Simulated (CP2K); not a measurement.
# A workflow on C5H12S (tert-amyl mercaptan), part 2 of 2

CP2K 2026.2. Earlier steps stand in the parts before.

## (3) A short trajectory at AM1 (LANGEVIN dynamics) (run 2)

Contents of mol.inp:

```
&GLOBAL
  PROJECT mol
  RUN_TYPE MD
  PRINT_LEVEL LOW
  SEED 6603
&END GLOBAL

&FORCE_EVAL
  METHOD QUICKSTEP
  &DFT
    &QS
      METHOD AM1
      EPS_DEFAULT 1.0E-10
      &SE
        &COULOMB
          CUTOFF [angstrom] 50
          RC_RANGE [angstrom] 0
        &END COULOMB
        &EXCHANGE
          CUTOFF [angstrom] 50
          RC_RANGE [angstrom] 0
        &END EXCHANGE
      &END SE
    &END QS
    &POISSON
      PERIODIC NONE
      POISSON_SOLVER ANALYTIC
    &END POISSON
    &SCF
      SCF_GUESS ATOMIC
      EPS_SCF 1.0E-06
      MAX_SCF 100
      ADDED_MOS 2
      &DIAGONALIZATION
        ALGORITHM STANDARD
      &END DIAGONALIZATION
      &MIXING
        METHOD DIRECT_P_MIXING
        ALPHA 0.4
      &END MIXING
    &END SCF
    &PRINT
      &MOMENTS
        PERIODIC F
        REFERENCE COM
        MAX_MOMENT 1
      &END MOMENTS
      &MULLIKEN OFF
      &END MULLIKEN
      &HIRSHFELD OFF
      &END HIRSHFELD
    &END PRINT
  &END DFT
  &SUBSYS
    &CELL
      ABC 12.3 12 13.1
      PERIODIC NONE
    &END CELL
    &COORD
      C      5.956315     6.958196     5.076684
      C      6.808151     6.007683     5.877187
      C      6.325749     5.769716     7.299896
      C      7.366523     4.972851     8.063745
      C      6.023693     7.065346     8.016584
      S      4.884431     4.688823     7.336210
      H      4.890417     6.625448     5.054985
      H      6.328960     7.002889     4.024056
      H      5.995965     7.989360     5.504522
      H      7.855567     6.413960     5.925433
      H      6.859979     5.017674     5.348956
      H      6.984376     4.704381     9.078932
      H      8.297942     5.578438     8.183568
      H      7.619967     4.033429     7.515051
      H      5.148978     7.582135     7.552135
      H      5.790290     6.870153     9.091665
      H      6.906552     7.749095     7.962473
      H      4.001981     5.462925     6.733300
    &END COORD
    &TOPOLOGY
      &CENTER_COORDINATES
      &END CENTER_COORDINATES
    &END TOPOLOGY
  &END SUBSYS
&END FORCE_EVAL

&MOTION
  &MD
    ENSEMBLE LANGEVIN
    STEPS 50
    TIMESTEP 0.5
    TEMPERATURE 800
    &LANGEVIN
      GAMMA 0.01
    &END LANGEVIN
  &END MD
  # extra output
  &PRINT
    &TRAJECTORY
      &EACH
        MD 1
      &END EACH
    &END TRAJECTORY
    &FORCES ON
      &EACH
        MD 1
      &END EACH
    &END FORCES
    &RESTART OFF
    &END RESTART
    &RESTART_HISTORY OFF
    &END RESTART_HISTORY
  &END PRINT
&END MOTION
```

Run with:

```sh
OMP_NUM_THREADS=1 cp2k.psmp -i mol.inp -o mol.out
```

The log of the run:

```text
CP2K| version string:                                       CP2K version 2026.2
 CP2K| Input file name                                                   mol.inp

 GLOBAL| Basis set file name                                           BASIS_SET
 GLOBAL| Potential file name                                           POTENTIAL
 GLOBAL| Coordinate file name                                      __STD_INPUT__
 GLOBAL| Method name                                                        CP2K
 GLOBAL| Project name                                                        mol
 GLOBAL| Run type                                                             MD
 GLOBAL| FFT library                                                       FFTW3
 GLOBAL| Diagonalization library                                       ScaLAPACK
 GLOBAL| Global print level                                                  LOW
 GLOBAL| Total number of message passing processes                             1
 GLOBAL| Number of threads for this process                                    1
 GLOBAL| CPU model name                                                  UNKNOWN

 GENERATE|  Preliminary Number of Bonds generated:                             0
 GENERATE|  Achieved consistency in connectivity generation.

                                   2008 - 2015

 SEMIEMPIRICAL|                             Coulomb Integral cutoff/taper values
 SEMIEMPIRICAL| Cutoff [a.u.]                                             94.486
 SEMIEMPIRICAL| Taper  [a.u.]                                             94.486
 SEMIEMPIRICAL| Range  [a.u.]                                              0.000

 SEMIEMPIRICAL|                            Exchange Integral cutoff/taper values
 SEMIEMPIRICAL| Cutoff [a.u.]                                             94.486
 SEMIEMPIRICAL| Taper  [a.u.]                                             94.486
 SEMIEMPIRICAL| Range  [a.u.]                                              0.000

 TOTAL NUMBERS AND MAXIMUM NUMBERS

  Total number of            - Atomic kinds:                                   3
                             - Atoms:                                         18
                             - Shell sets:                                    24
                             - Shells:                                        24
                             - Primitive Cartesian functions:                144
                             - Cartesian basis functions:                     36
                             - Spherical basis functions:                     36

  Maximum angular momentum of the orbital basis functions:                     1

 SCF PARAMETERS         Density guess:                                    ATOMIC
                        --------------------------------------------------------
                        max_scf:                                             100
                        max_scf_history:                                       0
                        max_diis:                                              4
                        --------------------------------------------------------
                        eps_scf:                                        1.00E-06
                        eps_scf_history:                                0.00E+00
                        eps_diis:                                       1.00E-01
                        eps_eigval:                                     1.00E-05
                        --------------------------------------------------------
                        level_shift [a.u.]:                             0.000000
                        added MOs                                         2    0
                        --------------------------------------------------------
                        Mixing method:                           DIRECT_P_MIXING
                        --------------------------------------------------------
                        No outer SCF

 LD| Parameters for Langevin dynamics
 LD| Gamma [1/fs]                                                      1.000E-02
 LD| Noisy Gamma [1/fs]                                                0.000E+00
 LD| Shadow Gamma [1/fs]                                               0.000E+00
 LD| Variance [a.u.]                                                   2.533E-05

 MD_PAR| Molecular dynamics protocol (MD input parameters)
 MD_PAR| Ensemble type                                                  LANGEVIN
 MD_PAR| Number of time steps                                                 50
 MD_PAR| Time step [fs]                                                 0.500000
 MD_PAR| Temperature [K]                                              800.000000
 MD_PAR| Temperature tolerance [K]                                      0.000000
 MD_PAR| Print MD information every                                    1 step(s)
 MD_PAR| File type   Print frequency [steps]                          File names
 MD_PAR| Coordinates          1                                    mol-pos-1.xyz
 MD_PAR| Velocities           1                                    mol-vel-1.xyz
 MD_PAR| Energies             1                                       mol-1.ener
 MD_PAR| Dump                20                                    mol-1.restart

[... 71 lines left out ...]
 SE_DIPOLE| Derivative [a.u.]      -0.00008887       0.00000090      -0.00042105
[... 55 lines left out ...]
 SE_DIPOLE| Derivative [a.u.]      -0.00008650      -0.00000050      -0.00042451
[... 59 lines left out ...]
 SE_DIPOLE| Derivative [a.u.]      -0.00006953      -0.00001610      -0.00045619
[... 59 lines left out ...]
 SE_DIPOLE| Derivative [a.u.]      -0.00007141      -0.00008163      -0.00041223
[... 59 lines left out ...]
 SE_DIPOLE| Derivative [a.u.]      -0.00013327      -0.00006039      -0.00033797
[... 59 lines left out ...]
 SE_DIPOLE| Derivative [a.u.]      -0.00013884      -0.00007716      -0.00022467
[... 59 lines left out ...]
 SE_DIPOLE| Derivative [a.u.]      -0.00015507      -0.00010090      -0.00023261
[... 59 lines left out ...]
 SE_DIPOLE| Derivative [a.u.]      -0.00019241      -0.00014807      -0.00016866
[... 59 lines left out ...]
 SE_DIPOLE| Derivative [a.u.]      -0.00028072      -0.00020340      -0.00006389
[... 59 lines left out ...]
 SE_DIPOLE| Derivative [a.u.]      -0.00038044      -0.00021645       0.00002545
[... 60 lines left out ...]
 SE_DIPOLE| Derivative [a.u.]      -0.00035620      -0.00021537       0.00011763
[... 59 lines left out ...]
 SE_DIPOLE| Derivative [a.u.]      -0.00036443      -0.00025041       0.00011089
[... 59 lines left out ...]
 SE_DIPOLE| Derivative [a.u.]      -0.00030319      -0.00020686       0.00015489
[... 59 lines left out ...]
 SE_DIPOLE| Derivative [a.u.]      -0.00020852      -0.00015770       0.00017276
[... 59 lines left out ...]
 SE_DIPOLE| Derivative [a.u.]      -0.00012643      -0.00017318       0.00016135
[... 59 lines left out ...]
 SE_DIPOLE| Derivative [a.u.]      -0.00002645      -0.00018857       0.00013514
[... 59 lines left out ...]
 SE_DIPOLE| Derivative [a.u.]       0.00006873      -0.00022302       0.00012087
[... 59 lines left out ...]
 SE_DIPOLE| Derivative [a.u.]       0.00020998      -0.00019619       0.00010205
[... 59 lines left out ...]
 SE_DIPOLE| Derivative [a.u.]       0.00035435      -0.00010552       0.00009540
[... 59 lines left out ...]
 SE_DIPOLE| Derivative [a.u.]       0.00046511      -0.00007688       0.00003480
[... 59 lines left out ...]
 SE_DIPOLE| Derivative [a.u.]       0.00057711       0.00001754       0.00000225
[... 59 lines left out ...]
 SE_DIPOLE| Derivative [a.u.]       0.00065767       0.00008247       0.00000956
[... 86 lines left out ...]
  Step     Update method      Time    Convergence         Total energy    Change
[... 58 lines left out ...]
  Step     Update method      Time    Convergence         Total energy    Change
[... 58 lines left out ...]
  Step     Update method      Time    Convergence         Total energy    Change
[... 58 lines left out ...]
  Step     Update method      Time    Convergence         Total energy    Change
[... 58 lines left out ...]
  Step     Update method      Time    Convergence         Total energy    Change
[... 58 lines left out ...]
  Step     Update method      Time    Convergence         Total energy    Change
[... 58 lines left out ...]
  Step     Update method      Time    Convergence         Total energy    Change
[... 58 lines left out ...]
  Step     Update method      Time    Convergence         Total energy    Change
[... 59 lines left out ...]
  Step     Update method      Time    Convergence         Total energy    Change
[... 59 lines left out ...]
  Step     Update method      Time    Convergence         Total energy    Change
[... 59 lines left out ...]
  Step     Update method      Time    Convergence         Total energy    Change
[... 59 lines left out ...]
  Step     Update method      Time    Convergence         Total energy    Change
[... 59 lines left out ...]
  Step     Update method      Time    Convergence         Total energy    Change
[... 59 lines left out ...]
  Step     Update method      Time    Convergence         Total energy    Change
[... 59 lines left out ...]
  Step     Update method      Time    Convergence         Total energy    Change
[... 59 lines left out ...]
  Step     Update method      Time    Convergence         Total energy    Change
[... 59 lines left out ...]
  Step     Update method      Time    Convergence         Total energy    Change
[... 59 lines left out ...]
  Step     Update method      Time    Convergence         Total energy    Change
[... 59 lines left out ...]
  Step     Update method      Time    Convergence         Total energy    Change
[... 59 lines left out ...]
  Step     Update method      Time    Convergence         Total energy    Change
[... 59 lines left out ...]
  Step     Update method      Time    Convergence         Total energy    Change
[... 59 lines left out ...]
  Step     Update method      Time    Convergence         Total energy    Change
[... 11 lines left out ...]
  *** SCF run converged in     9 steps ***

  Core-core repulsion energy [eV]:                           3531.68206228482404
  Core Hamiltonian energy [eV]:                             -1523.71715074809117
  Two-electron integral energy [eV]:                        -6015.14269148003041
  Electronic energy [eV]:                                   -4531.28849648810683

  Total energy [eV]:                                         -999.60643420328233

  Atomic reference energy [eV]:                               999.61239578592415
  Heat of formation [kcal/mol]:                                 0.13747737255768

 SE_DIPOLE| Dipole type                                             non-periodic
 SE_DIPOLE| Moment [a.u.]          -0.36581768      -0.77999226       0.14676305
 SE_DIPOLE| Moment [Debye]         -0.92981570      -1.98254240       0.37303443
 SE_DIPOLE| Derivative [a.u.]      -0.00006036       0.00019084      -0.00041668

 ENERGY| Total FORCE_EVAL ( QS ) energy [hartree]            -36.734862125082444

 MD| ***************************************************************************
 MD| Step number                                                              49
 MD| Time [fs]                                                         24.500000
 MD| Conserved quantity [hartree]                            -0.366966826716E+02
 MD| ---------------------------------------------------------------------------
 MD|                                          Instantaneous             Averages
 MD| CPU time per MD step [s]                      0.020900             0.021351
 MD| Energy drift per atom [K]           0.267184512553E+03   0.192248048472E+03
 MD| Potential energy [hartree]         -0.367348621251E+02  -0.367394722198E+02
 MD| Kinetic energy [hartree]            0.381794534610E-01   0.385849981943E-01
 MD| Temperature [K]                             502.337645           507.673509
 MD| ***************************************************************************
 MD| Estimated peak process memory after this step [MiB]                     141

 --------------------------
 MD STEP:           50 / 50
 --------------------------

 Extrapolation method: ASPC

 Number of electrons:                                                         38
 Number of occupied orbitals:                                                 19
 Number of molecular orbitals:                                                21

 Number of orbital functions:                                                 36
 Number of independent orbital functions:                                     36

 SCF WAVEFUNCTION OPTIMIZATION

  Step     Update method      Time    Convergence         Total energy    Change
  ------------------------------------------------------------------------------
     1 P_Mix/Diag. 0.40E+00    0.0     0.00270203       -36.7346600239 -3.67E+01
     2 P_Mix/Diag. 0.40E+00    0.0     0.00212736       -36.7346664490 -6.43E-06
     3 DIIS/Diag.  0.20E-03    0.0     0.00288515       -36.7346713611 -4.91E-06
     4 DIIS/Diag.  0.72E-04    0.0     0.00023489       -36.7346824176 -1.11E-05
     5 DIIS/Diag.  0.12E-03    0.0     0.00016041       -36.7346823120  1.06E-07
     6 DIIS/Diag.  0.91E-04    0.0     0.00055487       -36.7346823865 -7.45E-08
     7 DIIS/Diag.  0.16E-05    0.0     0.00000570       -36.7346824965 -1.10E-07
     8 DIIS/Diag.  0.70E-06    0.0     0.00000438       -36.7346824965 -3.27E-11
     9 DIIS/Diag.  0.95E-07    0.0     0.00000038       -36.7346824965 -9.44E-12

  *** SCF run converged in     9 steps ***

  Core-core repulsion energy [eV]:                           3530.21115933837655
  Core Hamiltonian energy [eV]:                             -1523.23102674210327
  Two-electron integral energy [eV]:                        -6013.16335771612194
  Electronic energy [eV]:                                   -4529.81270560016401

  Total energy [eV]:                                         -999.60154626178792

  Atomic reference energy [eV]:                               999.61239578592415
  Heat of formation [kcal/mol]:                                 0.25019599012171

 SE_DIPOLE| Dipole type                                             non-periodic
 SE_DIPOLE| Moment [a.u.]          -0.37368924      -0.77715682       0.14091127
 SE_DIPOLE| Moment [Debye]         -0.94982322      -1.97533542       0.35816070
 SE_DIPOLE| Derivative [a.u.]      -0.00017479       0.00009783      -0.00029303

 ENERGY| Total FORCE_EVAL ( QS ) energy [hartree]            -36.734682496529743

 MD| ***************************************************************************
 MD| Step number                                                              50
 MD| Time [fs]                                                         25.000000
 MD| Conserved quantity [hartree]                            -0.367000155066E+02
 MD| ---------------------------------------------------------------------------
 MD|                                          Instantaneous             Averages
 MD| CPU time per MD step [s]                      0.021099             0.021346
 MD| Energy drift per atom [K]           0.208716467937E+03   0.192577416861E+03
 MD| Potential energy [hartree]         -0.367346824965E+02  -0.367393764253E+02
 MD| Kinetic energy [hartree]            0.346669898942E-01   0.385066380283E-01
 MD| Temperature [K]                             456.123189           506.642503
 MD| ***************************************************************************
 MD| Estimated peak process memory after this step [MiB]                     141

 MEMORY| Estimated peak process memory [MiB]                                 141

 -------------------------------------------------------------------------------
 -                                                                             -
 -                                T I M I N G                                  -
 -                                                                             -
 -------------------------------------------------------------------------------
 SUBROUTINE                       CALLS  ASD         SELF TIME        TOTAL TIME
                                MAXIMUM       AVERAGE  MAXIMUM  AVERAGE  MAXIMUM
 CP2K                                 1  1.0    0.002    0.002    1.076    1.076
 qs_mol_dyn_low                       1  2.0    0.004    0.004    1.071    1.071
 qs_forces                           51  4.0    0.003    0.003    0.973    0.973
 velocity_verlet                     50  3.0    0.006    0.006    0.951    0.951
 qs_energies                         51  5.0    0.002    0.002    0.833    0.833
 scf_env_do_scf                      51  6.0    0.001    0.001    0.720    0.720
 scf_env_do_scf_inner_loop          459  7.0    0.019    0.019    0.718    0.718
 qs_scf_new_mos                     459  8.0    0.003    0.003    0.463    0.463
 calculate_dm_sparse                509  9.0    0.002    0.002    0.282    0.282
 cp_dbcsr_plus_fm_fm_t              509 10.0    0.004    0.004    0.279    0.279
 rebuild_ks_matrix                  510  8.7    0.001    0.001    0.245    0.245
 build_se_fock_matrix               510  9.7    0.004    0.004    0.244    0.244
 dbcsr_multiply_generic             509 11.0    0.012    0.012    0.211    0.211
 qs_ks_update_qs_env                459  8.0    0.001    0.001    0.195    0.195
 build_fock_matrix_coulomb          510 10.7    0.089    0.089    0.163    0.163
 -------------------------------------------------------------------------------

 -------------------------------------------------------------------------------
```

Run time: 1.3 s. Hardware: 1 thread of Arm Neoverse V2, shared host.

The path in brief:

```
step  potential energy change (eV)  largest force (eV/Å)  temperature (K)
   0                        0.0000                0.0016              800
   3                        0.4081                3.7953              679
   6                        0.8198                4.0560              455
   9                        0.7887                4.1665              472
  12                        0.9291                4.3059              391
  15                        1.1398                5.6243              370
  18                        0.9674                5.2285              454
  21                        0.6104                1.8597              654
  24                        0.6648                2.9305              617
  27                        0.9128                4.4618              553
  30                        0.9151                3.7308              605
  33                        0.9855                4.3184              601
  36                        1.1585                4.3788              465
  39                        1.2760                3.4571              344
  42                        1.1718                3.0853              387
  45                        1.0092                3.3802              496
  48                        1.0148                4.0910              479
  50                        1.0349                3.6515              456
```

## (4) Results

This closing draws on all 2 parts.

```
                                      quantity           value
           run 1, AM1: total energy at the end    -36.77272 Eh
                     run 1, AM1: dipole moment          1.94 D
                 run 1, AM1: heat of formation  -23.6 kcal/mol
run 2, AM1: potential energy of the last frame    -36.73468 Eh
```

In words: The optimisation (run 1, AM1) took 53 steps. At AM1: The measured heat of formation at 298 K is -30.4 kcal/mol (CRC Handbook of Chemistry and Physics); the method is off by +6.8 kcal/mol. The run spans only 25 fs, so it is not equilibrated: the temperature averages 496 K over its second half, against 800 K at the start, as kinetic energy flows into the vibrations of a start near a minimum.
